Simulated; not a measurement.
2H MoS₂: PBE at its full settings (plane-wave cutoff 520 eV, 12×12×4 k mesh (along the axes of the cell as run), Fermi–Dirac smearing 0.01 eV, no spin polarisation, scalar-relativistic PAW data made under PBE) and at cheaper ones, in a cell of 6 atoms with Γ-centred meshes.

```tsv
level and setting	lattice parameter a (Å)	c axis length (Å)
PBE	3.185	14.797
PBE (300 eV cutoff)	3.187	14.588
PBE (Γ point alone)	3.490	15.401
PBE (2×2×2 k mesh)	3.171	16.412
PBE (4×4×4 k mesh)	3.181	14.828
PBE (4×4×4 k mesh and 300 eV cutoff)	3.184	14.577
PBE (6×6×6 k mesh)	3.185	___
PBE (Fermi-Dirac smearing of 0.3 eV)	3.190	14.576
```

**Question.** What belongs in the gaps?

**Answer.** 
- PBE (6×6×6 k mesh), c axis length (Å): 14.764

Largest shifts from the full settings: lattice constant a +9.58 % (PBE (Γ point alone)), against a difference of +0.79 % of the full result from the reference 3.16 Å (measured, 300 K, not corrected to a static lattice; as tabulated in arXiv:1605.07067); lattice parameter c +10.9 % (PBE (2×2×2 k mesh)), against a difference of +20 % of the full result from the reference 12.294 Å (measured, 300 K, no zero-point or thermal correction; as tabulated in arXiv:1605.07067).

Caveats: the cell comes from a level without a dispersion term, which matters for the spacing of layers, chains or molecules (PBE, PBE (300 eV cutoff), PBE (Γ point alone), PBE (2×2×2 k mesh), PBE (4×4×4 k mesh), PBE (4×4×4 k mesh and 300 eV cutoff) and 2 more). The program's density-functional and Hartree–Fock values are scalar-relativistic unless marked +SOC, with PAW data made under PBE.

Run with cheap settings on purpose, which may leave them unconverged: PBE (2×2×2 k mesh), PBE (300 eV cutoff), PBE (4×4×4 k mesh and 300 eV cutoff), PBE (4×4×4 k mesh), PBE (6×6×6 k mesh), PBE (Fermi-Dirac smearing of 0.3 eV), PBE (Γ point alone).
